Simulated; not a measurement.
**BPN (quartet): correlated methods under varied settings at a displaced geometry (v1)**

What do other methods and options give for BPN (quartet) at this geometry, and how long do they take?

Computed with an electronic-structure code, Gaussian basis. Level: the settings change from run to run.

33 further runs of the same task are left out: 20 that didn't finish, 13 set aside as unsound or not needed.

### Step 1. The system

The geometry is a PBE0/def2-TZVP stationary point (not a proven minimum) with its atoms shifted at random (size 0.040 Å).

3 atoms, charge 0, spin multiplicity 4.

Atoms are counted from 1 here; the program's logs count them from 0.

Bond lengths: N1–B2 1.345 Å, B2–P3 1.886 Å. Angles: N1–B2–P3 177.1°.

### Step 2. MRCISD+Q(relaxed)(5,4)/STO-3G

Contents of in.yaml:

```yaml
crystal:
  periodic: [false, false, false]
  atoms:
    - {symbol: N, position_ang: [-0.015433, -0.009008, 1.524806]}
    - {symbol: B, position_ang: [-0.016266, -0.025151, 0.179753]}
    - {symbol: P, position_ang: [0.031698, 0.034159, -1.704560]}
basis:
  gaussian: {orbitals: STO-3G}
magnetization: {spin_polarized: false, initial_magnetization: 3}
correlation: {method: fic_mrcisd_q_relaxed, electrons: valence, active_space: {window: {electrons: 5, orbitals: 4}}}
```

Run with:

```sh
dft run in.yaml --threads 1 --pin off --events-out ev --progress --plain --max-ram 2393MiB
```

The program printed, cut to the lines that bear on the results:

```text
Functional definition: HF
  name "HF"
  cite "Fock, Z. Phys. 61, 126 (1930) doi:10.1007/BF01340294"
  parent pbe
[...]
226 factors; integrals over basis functions are off by at most 3.1e-5 eV
[...]
mean field -11290.50043872 eV, -414.9182381467 hartree, gradient 3.9e-6 eV, S^2 3.750000; 13 other end points of the search recorded, 0 dependent functions left out
reference -11290.50043872 eV, -414.9182381467 hartree; 15, 12 occupied and 4, 7 virtual orbitals, 226 factors
state -11290.50043872 eV, -414.9182381467 hartree
contracted CI cycle   1: correlation 0.00000000 eV, 0.0000000000 hartree, residual 1.20e1 eV
contracted CI cycle   2: correlation -3.05862824 eV, -0.1124025147 hartree, residual 2.74e0 eV
contracted CI cycle   3: correlation -3.31583642 eV, -0.1218547411 hartree, residual 1.23e0 eV
contracted CI cycle   4: correlation -3.36420602 eV, -0.1236322909 hartree, residual 4.59e-1 eV
contracted CI cycle   5: correlation -3.37057109 eV, -0.1238662031 hartree, residual 1.91e-1 eV
contracted CI cycle   6: correlation -3.37184044 eV, -0.1239128508 hartree, residual 7.34e-2 eV
contracted CI cycle   7: correlation -3.37204489 eV, -0.1239203641 hartree, residual 3.52e-2 eV
contracted CI cycle   8: correlation -3.37208494 eV, -0.1239218357 hartree, residual 1.74e-2 eV
contracted CI cycle   9: correlation -3.37209602 eV, -0.1239222430 hartree, residual 8.71e-3 eV
contracted CI cycle  10: correlation -3.37209929 eV, -0.1239223632 hartree, residual 6.07e-3 eV
contracted CI cycle  11: correlation -3.37210138 eV, -0.1239224401 hartree, residual 4.94e-3 eV
contracted CI cycle  12: correlation -3.37210253 eV, -0.1239224823 hartree, residual 2.55e-3 eV
contracted CI cycle  13: correlation -3.37210271 eV, -0.1239224887 hartree, residual 9.54e-4 eV
state -11290.50043872 eV, -414.9182381467 hartree; corrected -11294.23651191 eV, -415.0555363043 hartree
WARN: 1 active orbitals are nearly empty or full. The corrections depend on them more than the energy does, and are more stable in an active space without them
Total energy: -11294.23651191 eV, -415.0555363043 hartree
```

It took 9 s on 1 thread of Intel Xeon at 2.50GHz, shared host.

From the report: 2 determinants; active occupations 2.00, 1.00, 1.00, 1.00. The report marks this result as in doubt.

### Step 3. CCSD/STO-3G

in.yaml, as its differences from that of step 2:

```diff
@@ -9,2 +9,3 @@
 magnetization: {spin_polarized: false, initial_magnetization: 3}
-correlation: {method: fic_mrcisd_q_relaxed, electrons: valence, active_space: {window: {electrons: 5, orbitals: 4}}}
+hamiltonian: {xc: {name: PBE}}
+correlation: {method: ccsd, electrons: outside_noble_gas, diis_vectors: 4}
```

The command is unchanged.

The program printed, cut to the lines that bear on the results:

```text
Functional definition: PBE
  name "PBE"
  cite "Perdew, Burke & Ernzerhof, Phys. Rev. Lett. 77, 3865 (1996) doi:10.1103/PhysRevLett.77.3865"
  parent pbe
[...]
226 factors; integrals over basis functions are off by at most 3.1e-5 eV
[...]
mean field -11309.60380220 eV, -415.6202738059 hartree, gradient 3.9e-9 eV, S^2 3.750000; 9 other end points of the search recorded, 0 dependent functions left out
[...]
7 core orbitals not correlated: weight in the atoms' cores, before any rotation towards them, 0.999 or more for the frozen orbitals, at most 0.000 for the correlated occupied ones
reference -11289.53216564 eV, -414.8826547674 hartree; 8, 5 occupied and 4, 7 virtual orbitals, 226 factors
second order -3.62000680 eV of doubles, -0.63140198 eV of singles
cycle   1  -3.92882363 eV  change    3.0e-1 eV  update   1.3e-1
[...]
cycle  16  -4.38529268 eV  change   -2.9e-7 eV  update   1.1e-5
WARN: the results are in doubt because among natural orbitals full CI differs from the method by -0.153 eV
Total energy: -11293.91745831 eV, -415.0438113008 hartree
In doubt: among natural orbitals full CI differs from the method by -0.153 eV
```

Run time: 24 s. Hardware: 1 thread of Intel Xeon at 2.50GHz, shared host.

From the report: correlation -4.3853 eV; T1 0.038; largest double amplitude 0.13. The orbitals are Kohn-Sham ones, so correlation energy and T1 don't compare with those on Hartree-Fock orbitals. Mind the lines of doubt at the end of the log.

### Step 4. CASSCF(3,4)/cc-pVDZ

Contents of in.yaml:

```yaml
crystal:
  periodic: [false, false, false]
  atoms:
    - {symbol: N, position_ang: [-0.015433, -0.009008, 1.524806]}
    - {symbol: B, position_ang: [-0.016266, -0.025151, 0.179753]}
    - {symbol: P, position_ang: [0.031698, 0.034159, -1.704560]}
basis:
  gaussian: {orbitals: cc-pVDZ}
magnetization: {spin_polarized: false, initial_magnetization: 3}
correlation: {active_space: {window: {electrons: 3, orbitals: 4}, states: [{multiplicity: 4, weights: [1, 1]}]}}
output: {forces: true}
```

Launched as before.

The program printed, cut to the lines that bear on the results:

```text
Functional definition: HF
  name "HF"
  cite "Fock, Z. Phys. 61, 126 (1930) doi:10.1007/BF01340294"
  parent pbe
[...]
832 factors; integrals over basis functions are off by at most 1.8e-7 eV
[...]
mean field -11422.69428142 eV, -419.7762722618 hartree, gradient 6.0e-10 eV, S^2 3.750000; 14 other end points of the search recorded, 0 dependent functions left out
reference -11422.69428142 eV, -419.7762722618 hartree; 15, 12 occupied and 31, 34 virtual orbitals, 832 factors
state -11422.34851978 eV, -419.7635657562 hartree
state -11416.23380991 eV, -419.5388543130 hartree
the orbitals are reached from a further start. From the first start the search ends at -11419.05544916 eV, -419.6425476430 hartree
[...]
Total energy: -11419.29116485 eV, -419.6512100346 hartree
Atom 0 at    -0.015433    -0.009008     1.524806 Å, force     0.261046     0.439815     0.412540 eV/Å
Atom 1 at    -0.016266    -0.025151     0.179753 Å, force    -0.429457    -0.728284    -1.109711 eV/Å
Atom 2 at     0.031698     0.034159    -1.704560 Å, force     0.168410     0.288469     0.697172 eV/Å
Dipole moment:     0.036349     0.051778    -0.805312 e Å
```

It took 56 s on 1 thread of Intel Xeon at 2.50GHz, shared host.

From the report: 4 determinants; active occupations (of the averaged states) 1.00, 1.00, 0.50, 0.50.

### Step 5. CCSDT(Q)/B on ROHF/6-31G

Contents of in.yaml:

```yaml
crystal:
  periodic: [false, false, false]
  atoms:
    - {symbol: N, position_ang: [-0.015433, -0.009008, 1.524806]}
    - {symbol: B, position_ang: [-0.016266, -0.025151, 0.179753]}
    - {symbol: P, position_ang: [0.031698, 0.034159, -1.704560]}
basis:
  gaussian: {orbitals: 6-31G}
magnetization: {spin_polarized: false, initial_magnetization: 3}
correlation: {method: ccsdt_q_b, electrons: valence}
scf: {lower_state_search: light}
```

Launched as before.

The program printed, cut to the lines that bear on the results:

```text
Functional definition: HF
  name "HF"
  cite "Fock, Z. Phys. 61, 126 (1930) doi:10.1007/BF01340294"
  parent pbe
[...]
651 factors; integrals over basis functions are off by at most 8.0e-8 eV
[...]
mean field -11420.62219663 eV, -419.7001245503 hartree, gradient 4.8e-6 eV, S^2 3.750000; 19 other end points of the search recorded, 0 dependent functions left out
[...]
determinant -11420.62219663 eV, -419.7001245503 hartree, with singles and doubles -11425.77442495 eV, -419.8894654490 hartree
determinant -11420.62215791 eV, -419.7001231276 hartree, with singles and doubles -11425.77432081 eV, -419.8894616216 hartree
determinant -11419.42680058 eV, -419.6561945558 hartree, with singles and doubles -11425.34487493 eV, -419.8736797767 hartree
determinant -11417.95800231 eV, -419.6022172150 hartree, with singles and doubles -11424.40276771 eV, -419.8390579751 hartree
[...]
determinant -11420.62219663 eV, -419.7001245503 hartree, with singles and doubles -11425.77763698 eV, -419.8895834887 hartree
determinant -11420.62215791 eV, -419.7001231276 hartree, with singles and doubles -11425.77718865 eV, -419.8895670129 hartree
determinant -11419.42680058 eV, -419.6561945558 hartree, with singles and doubles -11425.36788324 eV, -419.8745253166 hartree
7 core orbitals not correlated: weight in the atoms' cores, before any rotation towards them, 1.000 or more for the frozen orbitals, at most 0.000 for the correlated occupied ones
reference -11420.62219663 eV, -419.7001245503 hartree; 8, 5 occupied and 16, 19 virtual orbitals, 651 factors
second order -4.45545889 eV of doubles, -0.07652387 eV of singles
cycle   1  -4.77514079 eV  change   -2.4e-1 eV  update   1.0e-1
[...]
cycle  34  -5.36590578 eV  change   -3.0e-7 eV  update   8.6e-7
perturbative correction -0.01999189 eV, -0.0007346883 hartree
Total energy: -11426.00809429 eV, -419.8980526388 hartree
```

It took 62 s on 1 thread of Intel Xeon at 2.50GHz, shared host.

From the report: correlation -5.3859 eV; T1 0.039; largest double amplitude 0.11.

### Step 6. CCSD(T) on ROHF/cc-pVDZ

in.yaml, as its differences from that of step 5:

```diff
@@ -7,5 +7,4 @@
 basis:
-  gaussian: {orbitals: 6-31G}
+  gaussian: {orbitals: cc-pVDZ}
 magnetization: {spin_polarized: false, initial_magnetization: 3}
-correlation: {method: ccsdt_q_b, electrons: valence}
-scf: {lower_state_search: light}
+correlation: {method: ccsd_t, electrons: all}
```

Launched as before.

The program printed, cut to the lines that bear on the results:

```text
Functional definition: HF
  name "HF"
  cite "Fock, Z. Phys. 61, 126 (1930) doi:10.1007/BF01340294"
  parent pbe
[...]
461 factors; integrals over basis functions are off by at most 1.1e-3 eV
[...]
mean field -11422.69425373 eV, -419.7762712443 hartree, gradient 4.9e-10 eV, S^2 3.750000; 21 other end points of the search recorded, 0 dependent functions left out
[...]
determinant -11422.69425373 eV, -419.7762712443 hartree, with singles and doubles -11431.52814269 eV, -420.1009106756 hartree
determinant -11422.69403537 eV, -419.7762632196 hartree, with singles and doubles -11431.52794716 eV, -420.1009034904 hartree
determinant -11421.22096490 eV, -419.7221288785 hartree, with singles and doubles -11430.67099440 eV, -420.0694110570 hartree
determinant -11419.85396295 eV, -419.6718924833 hartree, with singles and doubles -11429.59649897 eV, -420.0299240782 hartree
[...]
determinant -11419.22208430 eV, -419.6486713713 hartree, with singles and doubles -11428.43282488 eV, -419.9871598444 hartree
determinant -11419.22143411 eV, -419.6486474773 hartree, with singles and doubles -11428.43229076 eV, -419.9871402157 hartree
determinant -11416.44678233 eV, -419.5466809049 hartree, with singles and doubles -11425.75826624 eV, -419.8888716273 hartree
determinant -11422.69425373 eV, -419.7762712443 hartree, with singles and doubles -11431.53253713 eV, -420.1010721686 hartree
determinant -11422.69403537 eV, -419.7762632196 hartree, with singles and doubles -11431.53240597 eV, -420.1010673484 hartree
reference -11422.69425373 eV, -419.7762712443 hartree; 15, 12 occupied and 31, 34 virtual orbitals, 461 factors
second order -7.74955137 eV of doubles, -0.15125824 eV of singles
cycle   1  -8.83828406 eV  change   -6.6e-7 eV  update   2.0e-6
perturbative correction -0.33981709 eV, -0.0124880476 hartree
Total energy: -11431.87235488 eV, -420.1135602404 hartree
```

It took 1.9 min on 1 thread of Intel Xeon at 2.50GHz, shared host.

From the report: correlation -9.1781 eV; T1 0.025; largest double amplitude 0.08.

### Step 7. HF/STO-3G

in.yaml, as its differences from that of step 6:

```diff
@@ -7,4 +7,5 @@
 basis:
-  gaussian: {orbitals: cc-pVDZ}
+  gaussian: {orbitals: STO-3G}
 magnetization: {spin_polarized: false, initial_magnetization: 3}
-correlation: {method: ccsd_t, electrons: all}
+hamiltonian: {xc: hf}
+output: {forces: true, orbitals: {seedname: orbitals}}
```

The command is unchanged.

The program printed, cut to the lines that bear on the results:

```text
Functional definition: HF
  name "HF"
  cite "Fock, Z. Phys. 61, 126 (1930) doi:10.1007/BF01340294"
  parent pbe
[...]
226 factors; integrals over basis functions are off by at most 3.1e-5 eV
[...]
mean field -11290.50043872 eV, -414.9182381467 hartree, gradient 4.0e-6 eV, S^2 3.750000; 9 other end points of the search recorded, 0 dependent functions left out
[...]
reference -11290.50043872 eV, -414.9182381467 hartree; 15, 12 occupied and 4, 7 virtual orbitals, 226 factors
Total energy: -11290.50043872 eV, -414.9182381467 hartree
Atom 0 at    -0.015433    -0.009008     1.524806 Å, force    -0.036744    -0.097419    -3.295581 eV/Å
Atom 1 at    -0.016266    -0.025151     0.179753 Å, force     0.080917     0.162716     2.533392 eV/Å
Atom 2 at     0.031698     0.034159    -1.704560 Å, force    -0.044173    -0.065297     0.762189 eV/Å
Dipole moment:    -0.003582    -0.012045    -0.553656 e Å
```

Wall time 6 s (1 thread of Intel Xeon at 2.50GHz, shared host).

### Step 8. HF/cc-pVDZ

in.yaml, as its differences from that of step 7:

```diff
@@ -7,5 +7,5 @@
 basis:
-  gaussian: {orbitals: STO-3G}
+  gaussian: {orbitals: cc-pVDZ}
 magnetization: {spin_polarized: false, initial_magnetization: 3}
 hamiltonian: {xc: hf}
-output: {forces: true, orbitals: {seedname: orbitals}}
+output: {orbitals: {seedname: orbitals}}
```

The command is unchanged.

The program printed, cut to the lines that bear on the results:

```text
Functional definition: HF
  name "HF"
  cite "Fock, Z. Phys. 61, 126 (1930) doi:10.1007/BF01340294"
  parent pbe
[...]
461 factors; integrals over basis functions are off by at most 1.1e-3 eV
[...]
mean field -11422.69425373 eV, -419.7762712443 hartree, gradient 1.5e-6 eV, S^2 3.750000; 6 other end points of the search recorded, 0 dependent functions left out
reference -11422.69425373 eV, -419.7762712443 hartree; 15, 12 occupied and 31, 34 virtual orbitals, 461 factors
Total energy: -11422.69425373 eV, -419.7762712443 hartree
```

It took 26 s on 1 thread of Intel Xeon at 2.50GHz, shared host.

### Step 9. CCSD(T) on UHF/cc-pVDZ

in.yaml, as its differences from that of step 8:

```diff
@@ -8,4 +8,3 @@
   gaussian: {orbitals: cc-pVDZ}
-magnetization: {spin_polarized: false, initial_magnetization: 3}
-hamiltonian: {xc: hf}
-output: {orbitals: {seedname: orbitals}}
+magnetization: {spin_polarized: true, initial_magnetization: 3}
+correlation: {method: ccsd_t, electrons: all, diis_vectors: 1}
```

Launched as before.

The program printed, cut to the lines that bear on the results:

```text
Functional definition: HF
  name "HF"
  cite "Fock, Z. Phys. 61, 126 (1930) doi:10.1007/BF01340294"
  parent pbe
[...]
461 factors; integrals over basis functions are off by at most 1.1e-3 eV
[...]
mean field -11423.19579292 eV, -419.7947024695 hartree, gradient 1.5e-10 eV, S^2 3.987288; 13 other end points of the search recorded, 0 dependent functions left out
determinant -11423.19579292 eV, -419.7947024695 hartree, with singles and doubles -11431.54565806 eV, -420.1015543539 hartree
determinant -11423.19482567 eV, -419.7946669238 hartree, with singles and doubles -11431.54552076 eV, -420.1015493081 hartree
determinant -11421.99633334 eV, -419.7506231430 hartree, with singles and doubles -11430.70175294 eV, -420.0705414126 hartree
determinant -11420.66505840 eV, -419.7016996914 hartree, with singles and doubles -11429.86209965 eV, -420.0396847234 hartree
determinant -11423.19579292 eV, -419.7947024695 hartree, with singles and doubles -11431.55554737 eV, -420.1019177791 hartree
determinant -11423.19482567 eV, -419.7946669238 hartree, with singles and doubles -11431.55540231 eV, -420.1019124482 hartree
reference -11423.19579292 eV, -419.7947024695 hartree; 15, 12 occupied and 31, 34 virtual orbitals, 461 factors
second order -7.06863939 eV of doubles, -0.00000000 eV of singles
cycle   1  -8.35975433 eV  change    1.2e-7 eV  update   3.2e-6
perturbative correction -0.30682760 eV, -0.0112757062 hartree
Total energy: -11431.86237484 eV, -420.1131934809 hartree
```

Run time: 87 s. Hardware: 1 thread of Intel Xeon at 2.50GHz, shared host.

From the report: ⟨S²⟩ of the determinant 3.987 (pure quartet: 3.75); correlation -8.6666 eV; T1 0.031; largest double amplitude 0.09.

### Step 10. CCSD(T) on ROHF/def2-SVP

Contents of in.yaml:

```yaml
crystal:
  periodic: [false, false, false]
  atoms:
    - {symbol: N, position_ang: [-0.015433, -0.009008, 1.524806]}
    - {symbol: B, position_ang: [-0.016266, -0.025151, 0.179753]}
    - {symbol: P, position_ang: [0.031698, 0.034159, -1.704560]}
basis:
  gaussian: {orbitals: def2-SVP}
magnetization: {spin_polarized: false, initial_magnetization: 3}
correlation: {method: ccsd_t, electrons: outside_noble_gas, diis_vectors: 1}
accuracy: high
scf: {lower_state_search: off}
output: {forces: true}
```

Launched as before.

The program printed, cut to the lines that bear on the results:

```text
Functional definition: HF
  name "HF"
  cite "Fock, Z. Phys. 61, 126 (1930) doi:10.1007/BF01340294"
  parent pbe
[...]
870 factors; integrals over basis functions are off by at most 3.7e-9 eV
[...]
mean field -11417.70614063 eV, -419.5929614690 hartree, gradient 4.5e-10 eV, S^2 3.750000; 1 other end points of the search recorded, 0 dependent functions left out
7 core orbitals not correlated: weight in the atoms' cores, before any rotation towards them, 1.000 or more for the frozen orbitals, at most 0.000 for the correlated occupied ones
reference -11417.70614063 eV, -419.5929614690 hartree; 8, 5 occupied and 31, 34 virtual orbitals, 870 factors
second order -7.42406365 eV of doubles, -0.14741594 eV of singles
cycle   1  -8.10426198 eV  change   -5.3e-1 eV  update   9.5e-2
[...]
cycle  57  -8.51488705 eV  change   2.6e-10 eV  update   1.3e-9
perturbative correction -0.33037969 eV, -0.0121412296 hartree
[...]
Total energy: -11426.55140737 eV, -419.9180190261 hartree
Atom 0 at    -0.015433    -0.009008     1.524806 Å, force    -0.027551    -0.048155    -0.201885 eV/Å
Atom 1 at    -0.016266    -0.025151     0.179753 Å, force     0.050943     0.085516     0.052004 eV/Å
Atom 2 at     0.031698     0.034159    -1.704560 Å, force    -0.023392    -0.037362     0.149881 eV/Å
Dipole moment:     0.001961    -0.001867    -0.468330 e Å
Checks for a lower state left out: starts, cluster_reference, orbital_swaps, neighbouring_geometries, increment
```

Wall time 49 s (1 thread of Intel Xeon at 2.50GHz, shared host).

From the report: correlation -8.8453 eV; T1 0.036; largest double amplitude 0.07.

### Step 11. The runs in one table

Where basis and cores are those of an earlier UCCSDT(Q)/cc-pVDZ run (-11431.6818 eV), and the state is the same kind, the miss against it is given. † marks a result that the program doubts.

```tsv
level	correlated	functions	energy (eV)	from UCCSDT(Q) (meV)	time
MRCISD+Q(relaxed)(5,4)/STO-3G †	valence	19	-11294.2365		9 s
CCSD/STO-3G (on PBE orbitals) †	outside noble gas	19	-11293.9175		24 s
CASSCF(3,4)/cc-pVDZ (mean of several states)		46	-11419.2912		56 s
CCSDT(Q)/B on ROHF/6-31G	valence	31	-11426.0081		62 s
CCSD(T) on ROHF/cc-pVDZ	all	46	-11431.8724		1.9 min
HF/STO-3G		19	-11290.5004		6 s
HF/cc-pVDZ		46	-11422.6943	8987.6	26 s
CCSD(T) on UHF/cc-pVDZ	all	46	-11431.8624		87 s
CCSD(T) on ROHF/def2-SVP	outside noble gas	46	-11426.5514		49 s
```

### Step 12. Results

| quantity | value |
| --- | --- |
| runs | 9 |
| quickest | HF/STO-3G, 6 s |
| slowest | CCSD(T) on ROHF/cc-pVDZ, 1.9 min |

What this shows: Total energies in different bases, with other cores or another treatment of relativity can't be set against each other. CCSD(T) on ROHF/cc-pVDZ took 19 times as long as HF/STO-3G; the jobs differ in more than the method. Hartree-Fock, CASSCF and CASCI lack dynamic correlation by design.
